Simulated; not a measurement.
A calculation on antiferromagnetic bcc Cr returned lattice constant a 2.947 Å, magnetic moment 2.45 μB.

For reference: lattice constant a 2.877 Å (measured, corrected for temperature and zero-point phonon effects; as tabulated in Levämäki et al. (2014), arXiv:1402.3671).

### Question
Which level of theory produced these numbers?
A) PBE-D3(BJ)
B) PBE-D4
C) r²SCAN-D4
D) PBE0

### Answer
C, r²SCAN-D4

The others give: PBE0 3.045 Å, 3.15 μB; PBE-D3(BJ) 2.829 Å, 0.64 μB; PBE-D4 2.835 Å, 0.70 μB.

Unless a cell is named, each level is at its own relaxed cell (PBE-D3(BJ) 11.32, PBE-D4 11.39, PBE0 14.11, r²SCAN-D4 12.79 Å³/atom).

Spin-polarised runs: PBE0 (opposed moments), PBE-D3(BJ) (opposed moments), PBE-D4 (opposed moments), r²SCAN-D4 (opposed moments).

Caveats: PBE0's cell is over a tenth larger in volume than the measured one, in a bcc antiferromagnetic solution with a large moment (3.15 μB); the commensurate order stands in for chromium's spin-density wave (PBE0, PBE-D3(BJ), PBE-D4, r²SCAN-D4). The program's density-functional and Hartree–Fock values are scalar-relativistic unless marked +SOC, with PAW data made under PBE.
